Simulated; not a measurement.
Mo (bcc (W type)): measured values beside static-lattice DFT from the program (plane waves, PAW), each functional on its own relaxed cell.

Basis and source of the measured values:
- a, V: static lattice; 0 K; static lattice: zero-point anharmonic expansion removed; as given in Daniel Mejia-Rodriguez, S. B. Trickey, Physical review. B. (2018), arXiv:1807.09216
- B₀: static lattice; 0 K; zero-point energy and finite temperature contributions removed; as given in Vázquez-Parga, Fernández-Martínez, Viñes, J. Chem. Theory Comput. (2023), doi:10.1021/acs.jctc.3c00612
- C11, C12, C44: 0 K or low temperature; 0 K; as given in X. Gong, A. Dal Corso, The Journal of Chemical Physics (2024), arXiv:2406.16634

| quantity | measured | PBE | PBEsol |
|---|---|---|---|
| a (Å) | ? | 3.160 | 3.129 |
| V (Å³/atom) | ? | 15.78 | 15.32 |
| B₀ (GPa) | ? | 260 | 281 |
| C11 (GPa) | ? | – | 496 |
| C12 (GPa) | ? | – | 173 |
| C44 (GPa) | ? | – | 107 |

Question: What belongs in the gaps?

Answer: 
- a (Å), measured: 3.141
- V (Å³/atom), measured: 15.49
- B₀ (GPa), measured: 265
- C11 (GPa), measured: 478
- C12 (GPa), measured: 160
- C44 (GPa), measured: 112

Errors where the measurement is reduced to the static lattice: a: PBE 0.6 %, PBEsol -0.4 %; V: PBE 1.9 %, PBEsol -1.1 %; B₀: PBE -1.9 %, PBEsol 6.1 %.

Where the basis is not the static lattice, differences also hold thermal and zero-point effects, which the calculations leave out.

All cells were relaxed under the symmetry of their starts (and spin orders); stability against distortions was not tested throughout. Named crystals with no word on spin ran without spin polarisation. Spin–orbit coupling is left out wherever it is not named.

Potentials: the earlier of the program's two PAW sets. The files were generated under PBE; for other functionals the program regenerates the frozen cores, and for LDA and PBEsol the local potential too.

The program is a plane-wave DFT code.
